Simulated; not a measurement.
# MgTe, first-principles data

MgTe:
Space group F-43m (No. 216); a = b = c = 6.467 Å, α = β = γ = 90.00°

```json
[
 {"atom": "Mg", "site": "4a", "symmetry": "-43m", "x": "0.0000", "y": "0.0000", "z": "0.0000"},
 {"atom": "Te", "site": "4d", "symmetry": "-43m", "x": "0.7500", "y": "0.7500", "z": "0.7500"}
]
```
(The calculation used a cell of 2 atoms; values per cell refer to that cell.)

Space group F-43m (No. 216), zinc blende; conventional cell a = b = c = 6.4672 Å, α = β = γ = 90.00°.

Method: DFT-r²SCAN with PAW potentials. Geometry: relaxed at this level of theory. Other levels are named where they apply.

### Cell and energy

| Property | Result |
|---|---|
| Volume per atom | 33.81 Å³ |
| Density | 3.73 g/cm³ |
| Formation energy from the elements (no fitted shifts) | -102 kJ/mol of atoms |

### Electronic structure

| Quantity | Value |
|---|---|
| Band gap | 3.11 eV (direct) |
| Valence-band maximum | at Γ |
| Conduction-band minimum | at Γ |

Measured values beside these (the calculation is for a static lattice, so differences also hold thermal and zero-point effects unless the basis says static lattice):

| quantity | measured | r²SCAN | basis and source |
|---|---|---|---|
| gap (eV) | 3.67 | 3.11 (no spin–orbit coupling) | 0 K or low temperature; 2 K; as given in arXiv:1206.3780 |

The cell was relaxed with r²SCAN under the symmetry of its start. The references are the lowest solids computed at this level, not always the standard phases. Spin–orbit coupling is left out wherever it is not named.

Potentials: the earlier of the program's two PAW sets. The files were generated under PBE; for other functionals the program regenerates the frozen cores, and for LDA and PBEsol the local potential too.
